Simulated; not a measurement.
**SiHO (quartet): CAM-B3LYP, wB97M-V, HSE06 over a scan of the angle O2–Si1–H3, cc-pVDZ**

Aim: run SiHO (quartet) with these functionals over a scan of the angle O2–Si1–H3, and hold them against the top wave-function level at the same points.

Method: cc-pVDZ, all electrons in the functionals; program: unnamed code, Gaussian basis.

Plan: CAM-B3LYP, wB97M-V, HSE06, at 69.3°; 87.8°; 101.5°; 115.5°; 119.7°; 139.4°; 154.7°; 180.0°.

25 further runs of the same task are left out: 10 for a known fault of the program, 1 for a mislabelled method, 10 that didn't finish, 4 set aside as unsound or not needed.

## Step 1: What is computed

The geometry derives from a PBE0/def2-TZVP stationary point (not a proven minimum). One angle is set to the value named; bond lengths are kept.

3 atoms, charge 0, spin multiplicity 4.

Atoms are counted from 1 here; the program's logs count them from 0.

Bond lengths: Si1–O2 1.728 Å, Si1–H3 1.496 Å. Angles: O2–Si1–H3 115.5°.

Coordinates:

```xyz
3

Si    0.0000   -0.0944    0.5921
O     0.0000    0.0915   -1.1262
H     0.0000    1.1795    1.3768
```

No dispersion term is added; wB97M-V holds VV10 nonlocal correlation. HSE06 is the plane-wave form.

The geometry shown and the zero of energy belong to the point 115.5°. The yardstick, UCCSDT(Q), and other wave-function levels (R restricted, U unrestricted, valence and pair active spaces) come from earlier runs.

## Step 2: CAM-B3LYP, 69.3°

in.yaml reads:

```yaml
crystal:
  periodic: [false, false, false]
  atoms:
    - {symbol: Si, position_ang: [0.000000, -0.332735, 0.530069]}
    - {symbol: O, position_ang: [0.000000, 0.511839, -0.977898]}
    - {symbol: H, position_ang: [0.000000, 1.146806, 0.752562]}
basis:
  gaussian: {orbitals: cc-pVDZ}
magnetization: {spin_polarized: true, initial_magnetization: 3}
hamiltonian: {xc: {name: CAM-B3LYP}}
```

Run with:

```
dft run in.yaml --threads 1 --pin off --events-out ev --progress --plain --max-ram 2393MiB
```

The program printed (excerpt; [...] marks lines left out):

```text
Functional definition: CAM-B3LYP
  name "CAM-B3LYP"
  cite "Yanai, Tew & Handy, Chem. Phys. Lett. 393, 51 (2004) doi:10.1016/j.cplett.2004.06.011"
  cite "Iikura, Tsuneda, Yanai & Hirao, J. Chem. Phys. 115, 3540 (2001) doi:10.1063/1.1383587"
  cite "Becke, Phys. Rev. A 38, 3098 (1988) doi:10.1103/PhysRevA.38.3098"
  cite "Lee, Yang & Parr, Phys. Rev. B 37, 785 (1988) doi:10.1103/PhysRevB.37.785"
  cite "Vosko, Wilk & Nusair, Can. J. Phys. 58, 1200 (1980) doi:10.1139/p80-159"
[...]
  # Exact exchange under (alpha + beta erf(omega r))/r, Becke's under what is left of 1/r.
[...]
357 factors; integrals over basis functions are off by at most 1.2e-3 eV
117 factors; integrals over basis functions are off by at most 1.1e-5 eV
[...]
mean field -9934.49244271 eV, -365.0858634286 hartree, gradient 8.7e-6 eV, S^2 3.758467; 3 other end points of the search recorded, 0 dependent functions left out
reference -9934.49252203 eV, -365.0858663435 hartree; 13, 10 occupied and 24, 27 virtual orbitals, 357 factors
Total energy: -9934.49252203 eV, -365.0858663435 hartree
```

Wall time 1.8 s (1 thread of Arm Neoverse V2, shared host).

From the report: ⟨S²⟩ of the determinant 3.758 (pure quartet: 3.75).

## Step 3: CAM-B3LYP, 87.8°

in.yaml reads:

```yaml
crystal:
  periodic: [false, false, false]
  atoms:
    - {symbol: Si, position_ang: [0.000000, -0.241605, 0.566028]}
    - {symbol: O, position_ang: [0.000000, 0.349592, -1.058088]}
    - {symbol: H, position_ang: [0.000000, 1.182932, 1.023454]}
basis:
  gaussian: {orbitals: cc-pVDZ}
magnetization: {spin_polarized: true, initial_magnetization: 3}
hamiltonian: {xc: {name: CAM-B3LYP}}
```

Launched as before.

The program printed (excerpt; [...] marks lines left out):

```text
Functional definition: CAM-B3LYP
  name "CAM-B3LYP"
  cite "Yanai, Tew & Handy, Chem. Phys. Lett. 393, 51 (2004) doi:10.1016/j.cplett.2004.06.011"
  cite "Iikura, Tsuneda, Yanai & Hirao, J. Chem. Phys. 115, 3540 (2001) doi:10.1063/1.1383587"
  cite "Becke, Phys. Rev. A 38, 3098 (1988) doi:10.1103/PhysRevA.38.3098"
  cite "Lee, Yang & Parr, Phys. Rev. B 37, 785 (1988) doi:10.1103/PhysRevB.37.785"
[...]
357 factors; integrals over basis functions are off by at most 1.1e-3 eV
117 factors; integrals over basis functions are off by at most 1.2e-5 eV
[...]
mean field -9935.03833398 eV, -365.1059245631 hartree, gradient 5.5e-6 eV, S^2 3.756250; 1 other end points of the search recorded, 0 dependent functions left out
reference -9935.03841543 eV, -365.1059275562 hartree; 13, 10 occupied and 24, 27 virtual orbitals, 357 factors
Total energy: -9935.03841543 eV, -365.1059275562 hartree
```

Run time: 1.6 s. Hardware: 1 thread of Arm Neoverse V2, shared host.

From the report: ⟨S²⟩ of the determinant 3.756 (pure quartet: 3.75).

## Step 4: CAM-B3LYP, 101.5°

in.yaml reads:

```yaml
crystal:
  periodic: [false, false, false]
  atoms:
    - {symbol: Si, position_ang: [0.000000, -0.169931, 0.583209]}
    - {symbol: O, position_ang: [0.000000, 0.223337, -1.099827]}
    - {symbol: H, position_ang: [0.000000, 1.189880, 1.207274]}
basis:
  gaussian: {orbitals: cc-pVDZ}
magnetization: {spin_polarized: true, initial_magnetization: 3}
hamiltonian: {xc: {name: CAM-B3LYP}}
```

The command is unchanged.

The program printed (excerpt; [...] marks lines left out):

```text
Functional definition: CAM-B3LYP
  name "CAM-B3LYP"
  cite "Yanai, Tew & Handy, Chem. Phys. Lett. 393, 51 (2004) doi:10.1016/j.cplett.2004.06.011"
  cite "Iikura, Tsuneda, Yanai & Hirao, J. Chem. Phys. 115, 3540 (2001) doi:10.1063/1.1383587"
  cite "Becke, Phys. Rev. A 38, 3098 (1988) doi:10.1103/PhysRevA.38.3098"
  cite "Lee, Yang & Parr, Phys. Rev. B 37, 785 (1988) doi:10.1103/PhysRevB.37.785"
[...]
357 factors; integrals over basis functions are off by at most 1.1e-3 eV
117 factors; integrals over basis functions are off by at most 1.2e-5 eV
[...]
mean field -9935.23301132 eV, -365.1130788231 hartree, gradient 2.2e-6 eV, S^2 3.755409; 1 other end points of the search recorded, 0 dependent functions left out
reference -9935.23309307 eV, -365.1130818273 hartree; 13, 10 occupied and 24, 27 virtual orbitals, 357 factors
Total energy: -9935.23309307 eV, -365.1130818273 hartree
```

It took 2 s on 1 thread of Arm Neoverse V2, shared host.

From the report: ⟨S²⟩ of the determinant 3.755 (pure quartet: 3.75).

## Step 5: CAM-B3LYP, 115.5°

in.yaml reads:

```yaml
crystal:
  periodic: [false, false, false]
  atoms:
    - {symbol: Si, position_ang: [0.000000, -0.094440, 0.592147]}
    - {symbol: O, position_ang: [0.000000, 0.091474, -1.126196]}
    - {symbol: H, position_ang: [0.000000, 1.179495, 1.376770]}
basis:
  gaussian: {orbitals: cc-pVDZ}
magnetization: {spin_polarized: true, initial_magnetization: 3}
hamiltonian: {xc: {name: CAM-B3LYP}}
```

The command is unchanged.

The program printed (excerpt; [...] marks lines left out):

```text
Functional definition: CAM-B3LYP
  name "CAM-B3LYP"
  cite "Yanai, Tew & Handy, Chem. Phys. Lett. 393, 51 (2004) doi:10.1016/j.cplett.2004.06.011"
  cite "Iikura, Tsuneda, Yanai & Hirao, J. Chem. Phys. 115, 3540 (2001) doi:10.1063/1.1383587"
  cite "Becke, Phys. Rev. A 38, 3098 (1988) doi:10.1103/PhysRevA.38.3098"
  cite "Lee, Yang & Parr, Phys. Rev. B 37, 785 (1988) doi:10.1103/PhysRevB.37.785"
[...]
357 factors; integrals over basis functions are off by at most 1.0e-3 eV
117 factors; integrals over basis functions are off by at most 1.4e-5 eV
[...]
mean field -9935.32118014 eV, -365.1163189676 hartree, gradient 4.5e-6 eV, S^2 3.755764; 2 other end points of the search recorded, 0 dependent functions left out
reference -9935.32126236 eV, -365.1163219890 hartree; 13, 10 occupied and 24, 27 virtual orbitals, 357 factors
Total energy: -9935.32126236 eV, -365.1163219890 hartree
```

It took 2.8 s on 1 thread of Arm Neoverse V2, shared host.

From the report: ⟨S²⟩ of the determinant 3.756 (pure quartet: 3.75).

## Step 6: CAM-B3LYP, 119.7°

in.yaml reads:

```yaml
crystal:
  periodic: [false, false, false]
  atoms:
    - {symbol: Si, position_ang: [0.000000, -0.071140, 0.593130]}
    - {symbol: O, position_ang: [0.000000, 0.050992, -1.130921]}
    - {symbol: H, position_ang: [0.000000, 1.172855, 1.424406]}
basis:
  gaussian: {orbitals: cc-pVDZ}
magnetization: {spin_polarized: true, initial_magnetization: 3}
hamiltonian: {xc: {name: CAM-B3LYP}}
```

Launched as before.

The program printed (excerpt; [...] marks lines left out):

```text
Functional definition: CAM-B3LYP
  name "CAM-B3LYP"
  cite "Yanai, Tew & Handy, Chem. Phys. Lett. 393, 51 (2004) doi:10.1016/j.cplett.2004.06.011"
  cite "Iikura, Tsuneda, Yanai & Hirao, J. Chem. Phys. 115, 3540 (2001) doi:10.1063/1.1383587"
  cite "Becke, Phys. Rev. A 38, 3098 (1988) doi:10.1103/PhysRevA.38.3098"
  cite "Lee, Yang & Parr, Phys. Rev. B 37, 785 (1988) doi:10.1103/PhysRevB.37.785"
[...]
357 factors; integrals over basis functions are off by at most 1.1e-3 eV
117 factors; integrals over basis functions are off by at most 1.4e-5 eV
[...]
mean field -9935.31345539 eV, -365.1160350883 hartree, gradient 1.6e-6 eV, S^2 3.755542; 2 other end points of the search recorded, 0 dependent functions left out
reference -9935.31353624 eV, -365.1160380594 hartree; 13, 10 occupied and 24, 27 virtual orbitals, 357 factors
Total energy: -9935.31353624 eV, -365.1160380594 hartree
```

Run time: 2.7 s. Hardware: 1 thread of Arm Neoverse V2, shared host.

From the report: ⟨S²⟩ of the determinant 3.756 (pure quartet: 3.75).

From 115.5°: +0.2 kcal/mol.

## Step 7: CAM-B3LYP, 139.4°

in.yaml reads:

```yaml
crystal:
  periodic: [false, false, false]
  atoms:
    - {symbol: Si, position_ang: [0.000000, 0.037732, 0.587043]}
    - {symbol: O, position_ang: [0.000000, -0.136868, -1.132487]}
    - {symbol: H, position_ang: [0.000000, 1.121184, 1.618874]}
basis:
  gaussian: {orbitals: cc-pVDZ}
magnetization: {spin_polarized: true, initial_magnetization: 3}
hamiltonian: {xc: {name: CAM-B3LYP}}
```

Same command.

The program printed (excerpt; [...] marks lines left out):

```text
Functional definition: CAM-B3LYP
  name "CAM-B3LYP"
  cite "Yanai, Tew & Handy, Chem. Phys. Lett. 393, 51 (2004) doi:10.1016/j.cplett.2004.06.011"
  cite "Iikura, Tsuneda, Yanai & Hirao, J. Chem. Phys. 115, 3540 (2001) doi:10.1063/1.1383587"
  cite "Becke, Phys. Rev. A 38, 3098 (1988) doi:10.1103/PhysRevA.38.3098"
  cite "Lee, Yang & Parr, Phys. Rev. B 37, 785 (1988) doi:10.1103/PhysRevB.37.785"
[...]
356 factors; integrals over basis functions are off by at most 1.4e-3 eV
117 factors; integrals over basis functions are off by at most 1.6e-5 eV
[...]
mean field -9935.06864280 eV, -365.1070383915 hartree, gradient 2.9e-7 eV, S^2 3.754960; 2 other end points of the search recorded, 0 dependent functions left out
reference -9935.06872553 eV, -365.1070414318 hartree; 13, 10 occupied and 24, 27 virtual orbitals, 356 factors
Total energy: -9935.06872553 eV, -365.1070414318 hartree
```

Run time: 2.8 s. Hardware: 1 thread of Arm Neoverse V2, shared host.

From the report: ⟨S²⟩ of the determinant 3.755 (pure quartet: 3.75).

From 115.5°: +5.8 kcal/mol.

## Step 8: CAM-B3LYP, 154.7°

in.yaml reads:

```yaml
crystal:
  periodic: [false, false, false]
  atoms:
    - {symbol: Si, position_ang: [0.000000, 0.121685, 0.570347]}
    - {symbol: O, position_ang: [0.000000, -0.280268, -1.110635]}
    - {symbol: H, position_ang: [0.000000, 1.058134, 1.737226]}
basis:
  gaussian: {orbitals: cc-pVDZ}
magnetization: {spin_polarized: true, initial_magnetization: 3}
hamiltonian: {xc: {name: CAM-B3LYP}}
```

Same command.

The program printed (excerpt; [...] marks lines left out):

```text
Functional definition: CAM-B3LYP
  name "CAM-B3LYP"
  cite "Yanai, Tew & Handy, Chem. Phys. Lett. 393, 51 (2004) doi:10.1016/j.cplett.2004.06.011"
  cite "Iikura, Tsuneda, Yanai & Hirao, J. Chem. Phys. 115, 3540 (2001) doi:10.1063/1.1383587"
  cite "Becke, Phys. Rev. A 38, 3098 (1988) doi:10.1103/PhysRevA.38.3098"
  cite "Lee, Yang & Parr, Phys. Rev. B 37, 785 (1988) doi:10.1103/PhysRevB.37.785"
[...]
356 factors; integrals over basis functions are off by at most 1.4e-3 eV
117 factors; integrals over basis functions are off by at most 1.5e-5 eV
[...]
mean field -9934.67240352 eV, -365.0924768666 hartree, gradient 1.0e-6 eV, S^2 3.755014; 3 other end points of the search recorded, 0 dependent functions left out
reference -9934.67248632 eV, -365.0924799094 hartree; 13, 10 occupied and 24, 27 virtual orbitals, 356 factors
Total energy: -9934.67248632 eV, -365.0924799094 hartree
```

It took 2.8 s on 1 thread of Arm Neoverse V2, shared host.

From the report: ⟨S²⟩ of the determinant 3.755 (pure quartet: 3.75).

From 115.5°: +15.0 kcal/mol.

## Step 9: CAM-B3LYP, 180.0°

in.yaml reads:

```yaml
crystal:
  periodic: [false, false, false]
  atoms:
    - {symbol: Si, position_ang: [0.000000, 0.000000, 0.077398]}
    - {symbol: O, position_ang: [0.000000, 0.000000, -1.650973]}
    - {symbol: H, position_ang: [0.000000, 0.000000, 1.573575]}
basis:
  gaussian: {orbitals: cc-pVDZ}
magnetization: {spin_polarized: true, initial_magnetization: 3}
hamiltonian: {xc: {name: CAM-B3LYP}}
```

The command is unchanged.

The program printed (excerpt; [...] marks lines left out):

```text
Functional definition: CAM-B3LYP
  name "CAM-B3LYP"
  cite "Yanai, Tew & Handy, Chem. Phys. Lett. 393, 51 (2004) doi:10.1016/j.cplett.2004.06.011"
  cite "Iikura, Tsuneda, Yanai & Hirao, J. Chem. Phys. 115, 3540 (2001) doi:10.1063/1.1383587"
  cite "Becke, Phys. Rev. A 38, 3098 (1988) doi:10.1103/PhysRevA.38.3098"
  cite "Lee, Yang & Parr, Phys. Rev. B 37, 785 (1988) doi:10.1103/PhysRevB.37.785"
[...]
356 factors; integrals over basis functions are off by at most 1.4e-3 eV
117 factors; integrals over basis functions are off by at most 1.3e-5 eV
[...]
mean field -9933.95620505 eV, -365.0661570581 hartree, gradient 2.3e-5 eV, S^2 3.757628; 4 other end points of the search recorded, 0 dependent functions left out
reference -9933.95629049 eV, -365.0661601979 hartree; 13, 10 occupied and 24, 27 virtual orbitals, 356 factors
Total energy: -9933.95629049 eV, -365.0661601979 hartree
```

It took 2.4 s on 1 thread of Arm Neoverse V2, shared host.

From the report: ⟨S²⟩ of the determinant 3.758 (pure quartet: 3.75).

From 115.5°: +31.5 kcal/mol.

## Step 10: wB97M-V, 69.3°

in.yaml reads:

```yaml
crystal:
  periodic: [false, false, false]
  atoms:
    - {symbol: Si, position_ang: [0.000000, -0.332735, 0.530069]}
    - {symbol: O, position_ang: [0.000000, 0.511839, -0.977898]}
    - {symbol: H, position_ang: [0.000000, 1.146806, 0.752562]}
basis:
  gaussian: {orbitals: cc-pVDZ}
magnetization: {spin_polarized: true, initial_magnetization: 3}
hamiltonian: {xc: {name: wB97M-V}}
output: {forces: true, orbitals: {seedname: orbitals}}
```

The command is unchanged.

The program printed:

```text
Functional definition: wB97M-V
  name "wB97M-V"
  cite "Mardirossian & Head-Gordon, J. Chem. Phys. 144, 214110 (2016) doi:10.1063/1.4952647"
  cite "Becke, J. Chem. Phys. 107, 8554 (1997) doi:10.1063/1.475007"
  cite "Vydrov & Van Voorhis, J. Chem. Phys. 133, 244103 (2010) doi:10.1063/1.3521275"
  # Of w^i u^j: cxij and so on, Table III.
  parameter omega = 0.3/bohr
  parameter cx = 0.15
  parameter cx01 = 1.007
  parameter cx10 = 0.259
  parameter css00 = 0.443
  parameter css04 = -1.437
  parameter css10 = -4.535
  parameter css20 = -3.390
  parameter css43 = 4.278
  parameter cos00 = 1.000
  parameter cos10 = 1.358
  parameter cos20 = 2.924
  parameter cos21 = -8.812
  parameter cos60 = -1.390
  parameter cos61 = 9.142
  parameter b = 6.0
  parameter c = 0.01
  gx(w, u) = 1 - cx + cx01*u + cx10*w
  gss(w, u) = css00 + css04*u^4 + css10*w + css20*w^2 + css43*w^4*u^3
  gos(w, u) = cos00 + cos10*w + (cos20 + cos21*u)*w^2 + (cos60 + cos61*u)*w^6
  exchange = spin_sum(e_x_unif_sr(omega)*gx(b97_w, b97_u_x)) + cx*exact_x_sr(omega) + exact_x_lr(omega)
  correlation = spin_sum(e_c_pw_mod_same_spin*gss(b97_w, b97_u_same))
      + integral(e_c_pw_mod_opposite_spin*gos(b97_w_opposite, b97_u_opposite)) + vv10(b, c)
357 factors; integrals over basis functions are off by at most 1.2e-3 eV
108 factors; integrals over basis functions are off by at most 6.5e-6 eV
mean field evaluation 1: about -9931.7369 eV, gradient 2.0e1 eV
mean field evaluation 2: about -9929.8799 eV, gradient 3.0e1 eV
mean field evaluation 4: about -9933.7037 eV, gradient 6.3e-1 eV
mean field evaluation 8: about -9933.7759 eV, gradient 3.2e-1 eV
mean field evaluation 16: about -9933.7898 eV, gradient 5.6e-3 eV
mean field evaluation 32: about -9933.7109 eV, gradient 3.8e-1 eV
mean field -9933.78980933 eV, -365.0600421282 hartree, gradient 5.7e-6 eV, S^2 3.757103; 3 other end points of the search recorded, 0 dependent functions left out
the calculation of the forces begins
reference -9933.78983621 eV, -365.0600431161 hartree; 13, 10 occupied and 24, 27 virtual orbitals, 357 factors
Total energy: -9933.78983621 eV, -365.0600431161 hartree
Atom 0 at     0.000000    -0.332735     0.530069 Å, force     0.000000     0.220156    -0.536917 eV/Å
Atom 1 at     0.000000     0.511839    -0.977898 Å, force    -0.000000    -0.839601    -0.959925 eV/Å
Atom 2 at     0.000000     1.146806     0.752562 Å, force     0.000000     0.619445     1.496842 eV/Å
Dipole moment:    -0.000000    -0.299463     0.320156 e Å
```

It took 7 s on 1 thread of Arm Neoverse V2, shared host.

From the report: ⟨S²⟩ of the determinant 3.757 (pure quartet: 3.75).

[end of part 1 of 3]
